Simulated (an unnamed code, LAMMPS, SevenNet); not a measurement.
# hcp Sc, equilibrium volume per atom

Reference value: 24.77 Å³/atom (measured, copied from a table, unchecked, extrapolated to 0 K and zero-point effects removed; as tabulated in Lejaeghere et al. (2013), arXiv:1204.2733).

```json
[
 {"level (code)": "Lennard-Jones uff-vdw (LAMMPS)", "value (Å³/atom)": "23.22"},
 {"level (code)": "SevenNet-0 (SevenNet)", "value (Å³/atom)": "24.64"},
 {"level (code)": "LDA (unnamed code)", "value (Å³/atom)": "22.53"},
 {"level (code)": "PBE (unnamed code)", "value (Å³/atom)": "24.65"},
 {"level (code)": "PBEsol (unnamed code)", "value (Å³/atom)": "23.65"},
 {"level (code)": "PBE-D3(BJ) (unnamed code)", "value (Å³/atom)": "___"},
 {"level (code)": "PBE-D4 (unnamed code)", "value (Å³/atom)": "___"},
 {"level (code)": "rVV10 (unnamed code)", "value (Å³/atom)": "___"},
 {"level (code)": "r²SCAN (unnamed code)", "value (Å³/atom)": "___"},
 {"level (code)": "HSE06 (unnamed code)", "value (Å³/atom)": "25.29"}
]
```

**Question.** Fill in the missing entries.

**Answer.** 
- PBE-D3(BJ) (unnamed code), value (Å³/atom): 23.54
- PBE-D4 (unnamed code), value (Å³/atom): 23.96
- rVV10 (unnamed code), value (Å³/atom): 24.38
- r²SCAN (unnamed code), value (Å³/atom): 24.92

Errors against the reference: Lennard-Jones uff-vdw -6.3 %, SevenNet-0 -0.5 %, LDA -9.0 %, PBE -0.5 %, PBEsol -4.5 %, PBE-D3(BJ) -5.0 %, PBE-D4 -3.3 %, rVV10 -1.6 %, r²SCAN +0.6 %, HSE06 +2.1 %.

Leaving aside Lennard-Jones uff-vdw, which can be fitted to such values or carry a doubt: Nearest, and too close to rank with a margin of 1.0 % (twice that across the reference) picked here for doubts on the reference and the settings: PBE (-0.5 %), SevenNet-0 (-0.5 %), r²SCAN (+0.6 %). Farthest off: LDA (-9.0 %). Within 2 %: SevenNet-0, PBE, rVV10, r²SCAN.

Lennard-Jones uff-vdw: this is a force field's van der Waals term alone, without bonds or charges. HSE06: hybrids on metals are sensitive to the k mesh and can open a false gap. Cutoffs and k meshes differ between the levels. The unnamed code's density-functional and Hartree–Fock values are scalar-relativistic unless marked +SOC, with PAW data made under PBE.

Machine-learned potentials (SevenNet-0) are trained on DFT data, which may include these solids.

Differences are worked out from the printed values.
